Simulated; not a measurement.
**AlNH (quartet): correlated methods under varied settings at scale of all distances = 1.514**

Aim: run AlNH (quartet) at one geometry under a spread of methods and options, and see what each costs and gives.

Program: an electronic-structure code, Gaussian basis. Level of theory: the settings change from run to run. These are calculated values, not measurements.

17 further runs of the same task are left out: 1 for a mislabelled method, 1 for a known fault of the program, 11 that didn't finish, 4 set aside as unsound or not needed.

**1. The system**

The geometry derives from a PBE0/def2-TZVP stationary point (not a proven minimum). All distances are scaled together.

3 atoms, charge 0, spin multiplicity 4.

Atoms are counted from 1 here; the program's logs count them from 0.

No contacts short enough for the rule that draws bonds.

**2. NEVPT4(SD)(7,5)/6-31G***

in.yaml

```yaml
crystal:
  periodic: [false, false, false]
  atoms:
    - {symbol: Al, position_ang: [0.000000, -0.158462, 0.934781]}
    - {symbol: N, position_ang: [0.000000, 0.162791, -1.952671]}
    - {symbol: H, position_ang: [0.000000, 1.979663, 2.111886]}
basis:
  gaussian: {orbitals: "6-31G*"}
magnetization: {spin_polarized: false, initial_magnetization: 3}
correlation: {method: fic_nevpt4_sd, electrons: outside_noble_gas, active_space: {window: {electrons: 7, orbitals: 5}}}
```

Run with:

```sh
> dft run in.yaml --threads 1 --pin off --events-out ev --progress --plain --max-ram 2393MiB
```

The log of the run:

```text
Functional definition: HF
  name "HF"
  cite "Fock, Z. Phys. 61, 126 (1930) doi:10.1007/BF01340294"
  parent pbe
  exchange = exact_x
  correlation = 0
333 factors; integrals over basis functions are off by at most 5.1e-4 eV
mean field evaluation 1: about -8072.1454 eV, gradient 1.1e1 eV
mean field evaluation 2: about -8072.1538 eV, gradient 1.1e1 eV
mean field evaluation 4: about -8073.6545 eV, gradient 4.2e0 eV
mean field evaluation 8: about -8072.5043 eV, gradient 1.4e1 eV
mean field evaluation 16: about -8075.2769 eV, gradient 2.5e-6 eV
mean field evaluation 32: about -8074.4272 eV, gradient 6.1e0 eV
mean field evaluation 64: about -8075.2769 eV, gradient 6.4e-6 eV
mean field -8075.27685467 eV, -296.7609507897 hartree, gradient 6.4e-6 eV, S^2 3.750000; 2 other end points of the search recorded, 0 dependent functions left out
reference -8075.27685467 eV, -296.7609507897 hartree; 12, 9 occupied and 24, 27 virtual orbitals, 333 factors
state -8075.27688989 eV, -296.7609520842 hartree
state -8075.27688989 eV, -296.7609520842 hartree; corrected -8079.48415881 eV, -296.9155663651 hartree
WARN: 2 active orbitals are nearly empty or full. The corrections depend on them more than the energy does, and are more stable in an active space without them
Total energy: -8079.48415881 eV, -296.9155663651 hartree
```

It took 0.93 s on 1 thread of Arm Neoverse V1, shared host.

From the report: 6 determinants; active occupations 2.00, 2.00, 1.00, 1.00, 1.00. The report marks this result as in doubt.

**3. NEVPT2(5,8)/6-31G**

in.yaml

```yaml
crystal:
  periodic: [false, false, false]
  atoms:
    - {symbol: Al, position_ang: [0.000000, -0.158462, 0.934781]}
    - {symbol: N, position_ang: [0.000000, 0.162791, -1.952671]}
    - {symbol: H, position_ang: [0.000000, 1.979663, 2.111886]}
basis:
  gaussian: {orbitals: 6-31G}
magnetization: {spin_polarized: false, initial_magnetization: 3}
correlation: {method: sc_nevpt2, electrons: all, active_space: {window: {electrons: 5, orbitals: 8}}}
scf: {lower_state_search: full}
output: {forces: true}
```

The command is unchanged.

The log of the run, cut to the lines that bear on the results:

```text
Functional definition: HF
  name "HF"
  cite "Fock, Z. Phys. 61, 126 (1930) doi:10.1007/BF01340294"
  parent pbe
[...]
302 factors; integrals over basis functions are off by at most 1.8e-4 eV
[...]
mean field -8075.15285200 eV, -296.7563937759 hartree, gradient 1.1e-6 eV, S^2 3.750000; 9 other end points of the search recorded, 0 dependent functions left out
reference -8075.15285200 eV, -296.7563937759 hartree; 12, 9 occupied and 12, 15 virtual orbitals, 302 factors
state -8076.24082403 eV, -296.7963760106 hartree
state -8076.24082403 eV, -296.7963760106 hartree; corrected -8077.39889505 eV, -296.8389343356 hartree
[...]
Total energy: -8077.39889505 eV, -296.8389343356 hartree
Atom 0 at     0.000000    -0.158462     0.934781 Å, force     0.000000     1.263167     1.102179 eV/Å
Atom 1 at     0.000000     0.162791    -1.952671 Å, force     0.000000     0.079699    -0.300394 eV/Å
Atom 2 at     0.000000     1.979663     2.111886 Å, force    -0.000000    -1.342865    -0.801785 eV/Å
Dipole moment:    -0.000000    -0.366939    -0.265393 e Å
```

It took 2.5 s on 1 thread of Arm Neoverse V1, shared host.

From the report: 300 determinants; active occupations 1.88, 1.00, 1.00, 1.00, 0.12, 0.00, 0.00, 0.00.

**4. MRCISD+Q(relaxed)(5,7)/STO-3G**

in.yaml

```yaml
crystal:
  periodic: [false, false, false]
  atoms:
    - {symbol: Al, position_ang: [0.000000, -0.158462, 0.934781]}
    - {symbol: N, position_ang: [0.000000, 0.162791, -1.952671]}
    - {symbol: H, position_ang: [0.000000, 1.979663, 2.111886]}
basis:
  gaussian: {orbitals: STO-3G}
magnetization: {spin_polarized: false, initial_magnetization: 3}
correlation: {method: fic_mrcisd_q_relaxed, electrons: all, active_space: {window: {electrons: 5, orbitals: 7}}}
scf: {lower_state_search: off}
```

Launched as before.

The log of the run, cut to the lines that bear on the results:

```text
Functional definition: HF
  name "HF"
  cite "Fock, Z. Phys. 61, 126 (1930) doi:10.1007/BF01340294"
  parent pbe
[...]
163 factors; integrals over basis functions are off by at most 5.9e-5 eV
[...]
mean field -7975.40133982 eV, -293.0905933171 hartree, gradient 5.3e-6 eV, S^2 3.750000; 0 other end points of the search recorded, 0 dependent functions left out
reference -7975.40133982 eV, -293.0905933171 hartree; 12, 9 occupied and 3, 6 virtual orbitals, 163 factors
state -7976.46191005 eV, -293.1295685544 hartree
contracted CI cycle   1: correlation -0.00000000 eV, -0.0000000000 hartree, residual 6.73e0 eV
contracted CI cycle   2: correlation -0.79195071 eV, -0.0291036517 hartree, residual 3.52e0 eV
contracted CI cycle   3: correlation -0.92599332 eV, -0.0340296268 hartree, residual 8.30e-1 eV
contracted CI cycle   4: correlation -0.93431126 eV, -0.0343353054 hartree, residual 1.95e-1 eV
contracted CI cycle   5: correlation -0.93512511 eV, -0.0343652141 hartree, residual 1.20e-1 eV
contracted CI cycle   6: correlation -0.93544867 eV, -0.0343771044 hartree, residual 5.31e-2 eV
contracted CI cycle   7: correlation -0.93552156 eV, -0.0343797834 hartree, residual 2.18e-2 eV
contracted CI cycle   8: correlation -0.93553538 eV, -0.0343802911 hartree, residual 9.73e-3 eV
contracted CI cycle   9: correlation -0.93554203 eV, -0.0343805356 hartree, residual 8.21e-3 eV
contracted CI cycle  10: correlation -0.93554383 eV, -0.0343806017 hartree, residual 3.74e-3 eV
contracted CI cycle  11: correlation -0.93554425 eV, -0.0343806170 hartree, residual 1.70e-3 eV
state -7976.46191005 eV, -293.1295685544 hartree; corrected -7977.43543269 eV, -293.1653448515 hartree
Total energy: -7977.43543269 eV, -293.1653448515 hartree
Checks for a lower state left out: stability, starts, cluster_reference, orbital_swaps, neighbouring_geometries, increment
```

Wall time 0.81 s (1 thread of Arm Neoverse V1, shared host).

From the report: 130 determinants; active occupations 1.85, 1.00, 1.00, 1.00, 0.15, 0.00, 0.00.

**5. HF/6-31G**

in.yaml

```yaml
crystal:
  periodic: [false, false, false]
  atoms:
    - {symbol: Al, position_ang: [0.000000, -0.158462, 0.934781]}
    - {symbol: N, position_ang: [0.000000, 0.162791, -1.952671]}
    - {symbol: H, position_ang: [0.000000, 1.979663, 2.111886]}
basis:
  gaussian: {orbitals: 6-31G}
magnetization: {spin_polarized: true, initial_magnetization: 3}
hamiltonian: {xc: hf}
accuracy: high
output: {orbitals: {seedname: orbitals}}
```

Launched as before.

The log of the run, cut to the lines that bear on the results:

```text
Functional definition: HF
  name "HF"
  cite "Fock, Z. Phys. 61, 126 (1930) doi:10.1007/BF01340294"
  parent pbe
[...]
515 factors; integrals over basis functions are off by at most 2.1e-8 eV
[...]
mean field -8075.31752490 eV, -296.7624453933 hartree, gradient 8.6e-8 eV, S^2 4.019261; 6 other end points of the search recorded, 0 dependent functions left out
reference -8075.31752490 eV, -296.7624453933 hartree; 12, 9 occupied and 12, 15 virtual orbitals, 515 factors
Total energy: -8075.31752490 eV, -296.7624453933 hartree
```

It took 0.69 s on 1 thread of Arm Neoverse V1, shared host.

From the report: ⟨S²⟩ of the determinant 4.019 (pure quartet: 3.75).

**6. CCSD(T)/def2-mTZVP**

Changes to in.yaml since step 5:

```diff
@@ -7,6 +7,6 @@
 basis:
-  gaussian: {orbitals: 6-31G}
+  gaussian: {orbitals: def2-mTZVP}
 magnetization: {spin_polarized: true, initial_magnetization: 3}
-hamiltonian: {xc: hf}
-accuracy: high
-output: {orbitals: {seedname: orbitals}}
+hamiltonian: {xc: {name: B3LYP}}
+correlation: {method: ccsd_t, electrons: valence}
+scf: {lower_state_search: off}
```

Same command.

The log of the run, cut to the lines that bear on the results:

```text
Functional definition: B3LYP
  name "B3LYP"
  cite "Stephens, Devlin, Chabalowski & Frisch, J. Phys. Chem. 98, 11623 (1994) doi:10.1021/j100096a001"
  cite "Becke, Phys. Rev. A 38, 3098 (1988) doi:10.1103/PhysRevA.38.3098"
  cite "Lee, Yang & Parr, Phys. Rev. B 37, 785 (1988) doi:10.1103/PhysRevB.37.785"
  cite "Vosko, Wilk & Nusair, Can. J. Phys. 58, 1200 (1980) doi:10.1139/p80-159"
[...]
382 factors; integrals over basis functions are off by at most 3.2e-4 eV
[...]
mean field -8097.26483587 eV, -297.5689941949 hartree, gradient 8.1e-6 eV, S^2 3.808891; 0 other end points of the search recorded, 0 dependent functions left out
6 core orbitals not correlated: weight in the atoms' cores, before any rotation towards them, 1.000 or more for the frozen orbitals, at most 0.000 for the correlated occupied ones
reference -8075.49578065 eV, -296.7689961713 hartree; 6, 3 occupied and 32, 35 virtual orbitals, 382 factors
second order -3.87003770 eV of doubles, -0.42126518 eV of singles
cycle   1  -4.74139594 eV  change   -4.5e-1 eV  update   9.0e-2
[...]
cycle  17  -5.19385917 eV  change   -2.1e-6 eV  update   7.1e-6
perturbative correction -0.11510801 eV, -0.0042301413 hartree
Total energy: -8080.80474783 eV, -296.9640971166 hartree
Checks for a lower state left out: stability, starts, cluster_reference, orbital_swaps, neighbouring_geometries, increment
```

Run time: 1.5 s. Hardware: 1 thread of Arm Neoverse V1, shared host.

From the report: ⟨S²⟩ of the determinant 3.809 (pure quartet: 3.75); correlation -5.3090 eV; T1 0.065; largest double amplitude 0.15. The orbitals are Kohn-Sham ones, so correlation energy and T1 don't compare with those on Hartree-Fock orbitals.

**7. CCSDT(Q)/B on ROHF/6-31G**

in.yaml

```yaml
crystal:
  periodic: [false, false, false]
  atoms:
    - {symbol: Al, position_ang: [0.000000, -0.158462, 0.934781]}
    - {symbol: N, position_ang: [0.000000, 0.162791, -1.952671]}
    - {symbol: H, position_ang: [0.000000, 1.979663, 2.111886]}
basis:
  gaussian: {orbitals: 6-31G}
magnetization: {spin_polarized: false, initial_magnetization: 3}
correlation: {method: ccsdt_q_b, electrons: outside_noble_gas}
```

The command is unchanged.

The log of the run, cut to the lines that bear on the results:

```text
Functional definition: HF
  name "HF"
  cite "Fock, Z. Phys. 61, 126 (1930) doi:10.1007/BF01340294"
  parent pbe
[...]
502 factors; integrals over basis functions are off by at most 8.1e-8 eV
[...]
mean field -8075.15289180 eV, -296.7563952386 hartree, gradient 1.1e-6 eV, S^2 3.750000; 3 other end points of the search recorded, 0 dependent functions left out
[...]
determinant -8075.15289180 eV, -296.7563952386 hartree, with singles and doubles -8077.88166507 eV, -296.8566758064 hartree
determinant -8071.87516699 eV, -296.6359410732 hartree, with singles and doubles -8075.99861298 eV, -296.7874749186 hartree
6 core orbitals not correlated: weight in the atoms' cores, before any rotation towards them, 1.000 or more for the frozen orbitals, at most 0.000 for the correlated occupied ones
reference -8075.15289180 eV, -296.7563952386 hartree; 6, 3 occupied and 12, 15 virtual orbitals, 502 factors
second order -1.75334394 eV of doubles, -0.06004086 eV of singles
cycle   1  -2.33734975 eV  change   -5.2e-1 eV  update   8.9e-2
[...]
cycle  34  -2.77898610 eV  change   -5.2e-7 eV  update   4.1e-7
perturbative correction -0.00250833 eV, -0.0000921793 hartree
Total energy: -8077.93438624 eV, -296.8586132736 hartree
```

It took 3.7 s on 1 thread of Arm Neoverse V1, shared host.

From the report: correlation -2.7815 eV; T1 0.042; largest double amplitude 0.19.

**8. CCSDT(Q)/B on UHF/6-31G**

in.yaml

```yaml
crystal:
  periodic: [false, false, false]
  atoms:
    - {symbol: Al, position_ang: [0.000000, -0.158462, 0.934781]}
    - {symbol: N, position_ang: [0.000000, 0.162791, -1.952671]}
    - {symbol: H, position_ang: [0.000000, 1.979663, 2.111886]}
basis:
  gaussian: {orbitals: 6-31G, fitting: {mean_field: def2-universal-jkfit}}
magnetization: {spin_polarized: true, initial_magnetization: 3}
correlation: {method: ccsdt_q_b, electrons: outside_noble_gas, diis_vectors: 12}
scf: {lower_state_search: off}
output: {forces: true}
```

The command is unchanged.

The log of the run, cut to the lines that bear on the results:

```text
Functional definition: HF
  name "HF"
  cite "Fock, Z. Phys. 61, 126 (1930) doi:10.1007/BF01340294"
  parent pbe
[...]
223 factors; integrals over basis functions are off by at most 1.4e-1 eV
[...]
mean field -8075.31737343 eV, -296.7624398269 hartree, gradient 2.8e-6 eV, S^2 4.018881; 0 other end points of the search recorded, 0 dependent functions left out
6 core orbitals not correlated: weight in the atoms' cores, before any rotation towards them, 1.000 or more for the frozen orbitals, at most 0.000 for the correlated occupied ones
reference -8075.31737343 eV, -296.7624398269 hartree; 6, 3 occupied and 12, 15 virtual orbitals, 223 factors
second order -1.57153231 eV of doubles, -0.00000000 eV of singles
cycle   1  -2.02596327 eV  change   -4.5e-1 eV  update   8.7e-2
[...]
cycle  31  -2.61672171 eV  change    8.8e-8 eV  update   2.4e-7
perturbative correction -0.00224299 eV, -0.0000824282 hartree
[...]
Total energy: -8077.93633812 eV, -296.8586850042 hartree
Atom 0 at     0.000000    -0.158462     0.934781 Å, force     0.000000     1.323563     0.831320 eV/Å
Atom 1 at     0.000000     0.162791    -1.952671 Å, force    -0.000000     0.036797    -0.038488 eV/Å
Atom 2 at     0.000000     1.979663     2.111886 Å, force    -0.000000    -1.360360    -0.792832 eV/Å
Dipole moment:     0.000000    -0.411857    -0.241652 e Å
Checks for a lower state left out: starts, cluster_reference, orbital_swaps, neighbouring_geometries, increment
```

Run time: 13 s. Hardware: 1 thread of Arm Neoverse V1, shared host.

From the report: ⟨S²⟩ of the determinant 4.019 (pure quartet: 3.75); correlation -2.6190 eV; T1 0.064; largest double amplitude 0.17.

**9. CCSD(T)/def2-SVP**

in.yaml

```yaml
crystal:
  periodic: [false, false, false]
  atoms:
    - {symbol: Al, position_ang: [0.000000, -0.158462, 0.934781]}
    - {symbol: N, position_ang: [0.000000, 0.162791, -1.952671]}
    - {symbol: H, position_ang: [0.000000, 1.979663, 2.111886]}
basis:
  gaussian: {orbitals: def2-SVP}
magnetization: {spin_polarized: false, initial_magnetization: 3}
hamiltonian: {xc: {name: r2SCAN}}
correlation: {method: ccsd_t, electrons: outside_noble_gas}
accuracy: high
output: {forces: true}
```

Same command.

The log of the run, cut to the lines that bear on the results:

```text
Functional definition: r2SCAN
  name "r2SCAN"
  cite "Furness, Kaplan, Ning, Perdew & Sun, J. Phys. Chem. Lett. 11, 8208 (2020) doi:10.1021/acs.jpclett.0c02405"
  cite "Furness, Kaplan, Ning, Perdew & Sun, J. Phys. Chem. Lett. 11, 9248 (2020) doi:10.1021/acs.jpclett.0c03077"
  parent r2scan
[...]
653 factors; integrals over basis functions are off by at most 9.8e-9 eV
[...]
mean field -8090.81567722 eV, -297.3319919859 hartree, gradient 2.0e-8 eV, S^2 3.750000; 3 other end points of the search recorded, 0 dependent functions left out
[...]
6 core orbitals not correlated: weight in the atoms' cores, before any rotation towards them, 1.000 or more for the frozen orbitals, at most 0.000 for the correlated occupied ones
reference -8071.42312979 eV, -296.6193290127 hartree; 6, 3 occupied and 25, 28 virtual orbitals, 653 factors
second order -3.83627720 eV of doubles, -0.49568157 eV of singles
cycle   1  -4.81695139 eV  change   -4.8e-1 eV  update   9.0e-2
[...]
cycle  35  -5.22158875 eV  change  -2.2e-10 eV  update  3.1e-10
perturbative correction -0.10586726 eV, -0.0038905501 hartree
[...]
Total energy: -8076.75058580 eV, -296.8151094101 hartree
Atom 0 at     0.000000    -0.158462     0.934781 Å, force    -0.000000     1.612475     0.989287 eV/Å
Atom 1 at     0.000000     0.162791    -1.952671 Å, force    -0.000000     0.040057    -0.029915 eV/Å
Atom 2 at     0.000000     1.979663     2.111886 Å, force    -0.000000    -1.652532    -0.959372 eV/Å
Dipole moment:     0.000000    -0.451992    -0.285081 e Å
```

Wall time 16 s (1 thread of Arm Neoverse V1, shared host).

From the report: correlation -5.3275 eV; T1 0.053; largest double amplitude 0.17. The orbitals are Kohn-Sham ones, so correlation energy and T1 don't compare with those on Hartree-Fock orbitals.

**10. NEVPT4(SD)(3,4)/6-31G**

in.yaml

```yaml
crystal:
  periodic: [false, false, false]
  atoms:
    - {symbol: Al, position_ang: [0.000000, -0.158462, 0.934781]}
    - {symbol: N, position_ang: [0.000000, 0.162791, -1.952671]}
    - {symbol: H, position_ang: [0.000000, 1.979663, 2.111886]}
basis:
  gaussian: {orbitals: 6-31G}
magnetization: {spin_polarized: false, initial_magnetization: 3}
correlation: {method: fic_nevpt4_sd, electrons: valence, active_space: {window: {electrons: 3, orbitals: 4}}}
```

The command is unchanged.

The log of the run, cut to the lines that bear on the results:

```text
Functional definition: HF
  name "HF"
  cite "Fock, Z. Phys. 61, 126 (1930) doi:10.1007/BF01340294"
  parent pbe
[...]
302 factors; integrals over basis functions are off by at most 1.8e-4 eV
[...]
mean field -8075.15285200 eV, -296.7563937759 hartree, gradient 1.1e-6 eV, S^2 3.750000; 2 other end points of the search recorded, 0 dependent functions left out
reference -8075.15285200 eV, -296.7563937759 hartree; 12, 9 occupied and 12, 15 virtual orbitals, 302 factors
state -8075.15285200 eV, -296.7563937759 hartree
state -8075.15285200 eV, -296.7563937759 hartree; corrected -8077.70847790 eV, -296.8503112952 hartree
WARN: 1 active orbitals are nearly empty or full. The corrections depend on them more than the energy does, and are more stable in an active space without them
Total energy: -8077.70847790 eV, -296.8503112952 hartree
```

Wall time 0.57 s (1 thread of Arm Neoverse V1, shared host).

From the report: 2 determinants; active occupations 1.00, 1.00, 1.00, 0.00. The report marks this result as in doubt.

**11. The runs in one table**

Where basis and cores are those of an earlier FCI/6-31G run (-8077.9351 eV), and the state is the same kind, the miss against it is given. † marks a result that the program doubts.

```
                                 level         correlated  functions  energy (eV)  from FCI (meV)    time
              NEVPT4(SD)(7,5)/6-31G* †  outside noble gas         36   -8079.4842                  0.93 s
                     NEVPT2(5,8)/6-31G                all         24   -8077.3989                   2.5 s
         MRCISD+Q(relaxed)(5,7)/STO-3G                all         15   -7977.4354                  0.81 s
                              HF/6-31G                            24   -8075.3175          2617.6  0.69 s
CCSD(T)/def2-mTZVP (on B3LYP orbitals)            valence         44   -8080.8047                   1.5 s
              CCSDT(Q)/B on ROHF/6-31G  outside noble gas         24   -8077.9344             0.7   3.7 s
               CCSDT(Q)/B on UHF/6-31G  outside noble gas         24   -8077.9363            -1.2    13 s
 CCSD(T)/def2-SVP (on r2SCAN orbitals)  outside noble gas         37   -8076.7506                    16 s
               NEVPT4(SD)(3,4)/6-31G †            valence         24   -8077.7085                  0.57 s
```

**12. Outcome**

| quantity | value |
| --- | --- |
| runs | 9 |
| quickest | NEVPT4(SD)(3,4)/6-31G †, 0.57 s |
| slowest | CCSD(T)/def2-SVP (on r2SCAN orbitals), 16 s |

Total energies in different bases, with other cores or another treatment of relativity can't be set against each other. CCSD(T)/def2-SVP (on r2SCAN orbitals) took 28 times as long as NEVPT4(SD)(3,4)/6-31G †; the jobs differ in more than the method. Among the correlated runs with a miss given, it spans -1 to +1 meV. Hartree-Fock, CASSCF and CASCI lack dynamic correlation by design.
